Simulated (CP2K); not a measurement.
# B3LYP/6-311+G(d,p) run of SF4 (sulfur tetrafluoride)

What is the energy change on altering one bond length of SF4 (sulfur tetrafluoride) at B3LYP/6-311+G**? 

Program for the calculation: CP2K 2026.2.

**The experiment to reproduce.**

From NIST CCCBDB, for the gas: dipole moment 0.63 D.

How close the calculation comes is told below.

## (1) Starting point

The species is SF4 (5 atoms), meant as a singlet with charge 0. SMILES: `FS(F)(F)F`. Geometry: relaxed at PBE0-D4/def2-TZVP.

Bond lengths: F1–S2 1.553 Å, S2–F3 1.649 Å, S2–F4 1.649 Å, S2–F5 1.553 Å. Angles: F1–S2–F3 87.6°, F1–S2–F4 87.6°, F1–S2–F5 101.3°, F3–S2–F4 172.5°, F3–S2–F5 87.6°, F4–S2–F5 87.6°.

## (2) A single-point energy at B3LYP/6-311+G(d,p)

Contents of qs.inp:

```
&FORCE_EVAL
    METHOD QS
    &DFT
        BASIS_SET_FILE_NAME ./6_311pgss.basis
        POTENTIAL_FILE_NAME POTENTIAL
        &QS
            METHOD GAPW
            EPS_DEFAULT 1.0E-10
        &END QS
        &MGRID
            CUTOFF 280
            REL_CUTOFF 50
            NGRIDS 4
        &END MGRID
        ! isolated system
        &POISSON
            PERIODIC NONE
            POISSON_SOLVER MULTIPOLE
        &END POISSON
        &SCF
            SCF_GUESS ATOMIC
            EPS_SCF 1.0E-07
            MAX_SCF 100
            ADDED_MOS 5
            &DIAGONALIZATION
                ALGORITHM STANDARD
            &END DIAGONALIZATION
            &MIXING
                METHOD DIRECT_P_MIXING
                ALPHA 0.4
            &END MIXING
        &END SCF
        ! exchange and correlation
        &XC
            &XC_FUNCTIONAL
                &HYB_GGA_XC_B3LYP
                &END HYB_GGA_XC_B3LYP
            &END XC_FUNCTIONAL
            &HF
                FRACTION 0.2
                &SCREENING
                    EPS_SCHWARZ 1.0E-10
                &END SCREENING
                &MEMORY
                    MAX_MEMORY 1050
                &END MEMORY
            &END HF
        &END XC
        ! extra output
        &PRINT
            &MOMENTS
                PERIODIC F
                REFERENCE COM
                MAX_MOMENT 1
            &END MOMENTS
            &MO ON
                ENERGIES T
                OCCUPATION_NUMBERS T
                NDIGITS 6
                &EACH
                    QS_SCF 0
                &END EACH
                ADD_LAST NUMERIC
            &END MO
            &LOWDIN ON
            &END LOWDIN
            &HIRSHFELD OFF
            &END HIRSHFELD
            &MO_MOLDEN ON
                NDIGITS 8
            &END MO_MOLDEN
        &END PRINT
    &END DFT
    ! atoms, cell and kinds
    &SUBSYS
        ! vacuum box
        &CELL
            ABC 11.6 10.2 10.6
            PERIODIC NONE
        &END CELL
        &COORD
            F     -0.561200    -0.228000     1.172800
            S      0.064000    -0.357400    -0.243000
            F      1.536700    -0.462000     0.491400
            F     -1.440100    -0.077300    -0.858200
            F      0.400600     1.124600    -0.563100
        &END COORD
        &TOPOLOGY
            &CENTER_COORDINATES
            &END CENTER_COORDINATES
        &END TOPOLOGY
        &KIND F
            BASIS_SET 6-311pGss
            POTENTIAL ALL
            LEBEDEV_GRID 194
            RADIAL_GRID 100
        &END KIND
        &KIND S
            BASIS_SET 6-311pGss
            POTENTIAL ALL
            LEBEDEV_GRID 194
            RADIAL_GRID 100
        &END KIND
    &END SUBSYS
&END FORCE_EVAL
&GLOBAL
    PROJECT qs
    RUN_TYPE ENERGY
    PRINT_LEVEL MEDIUM
&END GLOBAL
```

On the command line:

```
$ OMP_NUM_THREADS=1 cp2k.psmp qs.inp > qs.out
```

Log:

```text
CP2K| version string:                                       CP2K version 2026.2
[...]
 GLOBAL| Method name                                                        CP2K
[...]
 GLOBAL| Run type                                                         ENERGY
[...]
 DFT| Spin restricted Kohn-Sham (RKS) calculation                            RKS
 DFT| Multiplicity                                                             1
[...]
 DFT| Charge                                                                   0
[...]
 FUNCTIONAL| HYB_GGA_XC_B3LYP:
[...]
 QS| Method:                                                                GAPW
[...]
 QS| Density cutoff [a.u.]:                                                140.0
[...]
 QS| Relative density cutoff [a.u.]:                                        25.0
[...]
                             - Atoms:                                          5
[...]
                             - Spherical basis functions:                    118
[...]
 Number of electrons:                                                         52
[...]
     1 P_Mix/Diag. 0.40E+00   20.0     0.70435583      -798.5711114148 -7.99E+02
[...]
    15 DIIS/Diag.  0.23E-06    2.0     0.00000004      -797.6166743105 -7.96E-13
  *** SCF run converged in    15 steps ***
[...]
  Overlap energy of the core charge distribution:               0.00000006004242
  Self energy of the core charge distribution:               -590.19705086803276
  Core Hamiltonian energy:                                   -246.34916312129067
  Hartree energy:                                              83.49923898757807
  Exchange-correlation energy:                                -17.71242238130102
  Hartree-Fock Exchange energy:                               -13.05051900637986
[...]
                     Mulliken Population Analysis
 #  Atom  Element  Kind  Atomic population                           Net charge
       1     F        1          9.186597                             -0.186597
       2     S        2         15.216997                              0.783003
       3     F        1          9.204999                             -0.204999
       4     F        1          9.204940                             -0.204940
       5     F        1          9.186466                             -0.186466
 # Total charge                             52.000000                 -0.000000
[...]
  Dipole moment [Debye]
    X=  0.1392831E+00 Y= -0.7686624E+00 Z= -0.5254059E+00  Total=      0.9414313
 ENERGY| Total FORCE_EVAL ( QS ) energy [hartree]           -797.616674310494545
[...]
```

It took 49 s on 1 thread of Arm Neoverse V1, shared host; peak memory 0.77 GiB.

## (3) The distorted shape at the same level

Contents of molecule.xyz:

```xyz
5

F     -0.611700    -0.450345     1.220825
S      0.013500    -0.579745    -0.194975
F      1.486200    -0.684345     0.539425
F     -1.490600    -0.299645    -0.810175
F      0.400600     1.124600    -0.563100
```

Contents of mol.inp:

```
&GLOBAL
 PROJECT mol
 RUN_TYPE ENERGY
 PRINT_LEVEL MEDIUM
&END GLOBAL
&FORCE_EVAL
 METHOD QS
 &DFT
  BASIS_SET_FILE_NAME ./6_311pgss.basis
  POTENTIAL_FILE_NAME POTENTIAL
  &QS
   METHOD GAPW
   EPS_DEFAULT 1.0E-10
  &END QS
  &MGRID
   CUTOFF 280
   REL_CUTOFF 50
   NGRIDS 4
  &END MGRID
  &POISSON
   PERIODIC NONE
   POISSON_SOLVER MULTIPOLE
  &END POISSON
  &SCF
   SCF_GUESS ATOMIC
   EPS_SCF 1.0E-07
   MAX_SCF 100
   ADDED_MOS 10
   &DIAGONALIZATION
    ALGORITHM STANDARD
   &END DIAGONALIZATION
   &MIXING
    METHOD DIRECT_P_MIXING
    ALPHA 0.4
   &END MIXING
  &END SCF
  &XC
   &XC_FUNCTIONAL
    &HYB_GGA_XC_B3LYP
    &END HYB_GGA_XC_B3LYP
   &END XC_FUNCTIONAL
   &HF
    FRACTION 0.2
    &SCREENING
     EPS_SCHWARZ 1.0E-10
    &END SCREENING
    &MEMORY
     MAX_MEMORY 1050
    &END MEMORY
   &END HF
  &END XC
  &PRINT
   &MOMENTS
    PERIODIC F
    REFERENCE COM
    MAX_MOMENT 1
   &END MOMENTS
   &MO ON
    ENERGIES T
    OCCUPATION_NUMBERS T
    NDIGITS 6
    &EACH
     QS_SCF 0
    &END EACH
    ADD_LAST NUMERIC
   &END MO
   &LOWDIN ON
   &END LOWDIN
   &HIRSHFELD OFF
   &END HIRSHFELD
   &MO_MOLDEN ON
    NDIGITS 8
   &END MO_MOLDEN
  &END PRINT
 &END DFT
 &SUBSYS
  &CELL
   ABC 11.6 10.4 10.6
   PERIODIC NONE
  &END CELL
  &TOPOLOGY
   COORD_FILE_NAME molecule.xyz
   COORD_FILE_FORMAT XYZ
   &CENTER_COORDINATES
   &END CENTER_COORDINATES
  &END TOPOLOGY
  &KIND F
   BASIS_SET 6-311pGss
   POTENTIAL ALL
   LEBEDEV_GRID 194
   RADIAL_GRID 100
  &END KIND
  &KIND S
   BASIS_SET 6-311pGss
   POTENTIAL ALL
   LEBEDEV_GRID 194
   RADIAL_GRID 100
  &END KIND
 &END SUBSYS
&END FORCE_EVAL
```

On the command line:

```
$ OMP_NUM_THREADS=1 cp2k.psmp -i mol.inp > mol.out 2>&1
```

Log:

```text
CP2K| version string:                                       CP2K version 2026.2
[...]
 GLOBAL| Method name                                                        CP2K
[...]
 GLOBAL| Run type                                                         ENERGY
[...]
 DFT| Spin restricted Kohn-Sham (RKS) calculation                            RKS
 DFT| Multiplicity                                                             1
[...]
 DFT| Charge                                                                   0
[...]
 FUNCTIONAL| HYB_GGA_XC_B3LYP:
[...]
 QS| Method:                                                                GAPW
[...]
 QS| Density cutoff [a.u.]:                                                140.0
[...]
 QS| Relative density cutoff [a.u.]:                                        25.0
[...]
                             - Atoms:                                          5
[...]
                             - Spherical basis functions:                    118
[...]
 Number of electrons:                                                         52
[...]
     1 P_Mix/Diag. 0.40E+00   19.6     0.67967074      -798.3151312936 -7.98E+02
[...]
    17 DIIS/Diag.  0.58E-06    2.0     0.00000008      -797.6074745003  4.55E-13
  *** SCF run converged in    17 steps ***
[...]
  Overlap energy of the core charge distribution:               0.00000003220933
  Self energy of the core charge distribution:               -590.19705086803276
  Core Hamiltonian energy:                                   -246.70588266685147
  Hartree energy:                                              83.74277537453996
  Exchange-correlation energy:                                -17.63472849103578
  Hartree-Fock Exchange energy:                               -13.02282313705239
[...]
                     Mulliken Population Analysis
 #  Atom  Element  Kind  Atomic population                           Net charge
       1     F        1          9.155262                             -0.155262
       2     S        2         15.230055                              0.769945
       3     F        1          9.171825                             -0.171825
       4     F        1          9.171782                             -0.171782
       5     F        1          9.271076                             -0.271076
 # Total charge                             52.000000                 -0.000000
[...]
  Dipole moment [Debye]
    X= -0.1387854E+00 Y= -0.1787464E+01 Z= -0.2021480E+00  Total=      1.8042041
 ENERGY| Total FORCE_EVAL ( QS ) energy [hartree]           -797.607474500306012
[...]
```

Run time: 52 s. Hardware: 1 thread of Arm Neoverse V1, shared host; peak memory 0.77 GiB.

## (4) Outcome

At B3LYP/6-311+G**:

| quantity | value |
| --- | --- |
| first shape: total energy | -797.61667 Eh |
| first shape: dipole moment | 0.94 D |
| first shape: HOMO energy | -10.01 eV |
| first shape: LUMO energy | -2.71 eV |
| first shape: HOMO–LUMO gap | 7.30 eV |
| distorted shape: total energy | -797.60747 Eh |
| distorted shape: dipole moment | 1.80 D |
| distorted shape: HOMO energy | -10.38 eV |
| distorted shape: LUMO energy | -4.12 eV |
| distorted shape: HOMO–LUMO gap | 6.26 eV |
| energy change with the S2–F5 bond stretched from 1.553 to 1.786 Å | 0.250 eV |

In words: With the S2–F5 bond stretched from 1.553 to 1.786 Å the energy rises by 0.25 eV (5.8 kcal/mol). The first shape isn't relaxed at this level, so the change isn't measured from a minimum. The measured dipole moment is 0.63 D (NIST CCCBDB); the computed value is 0.31 D (49 %) too high.
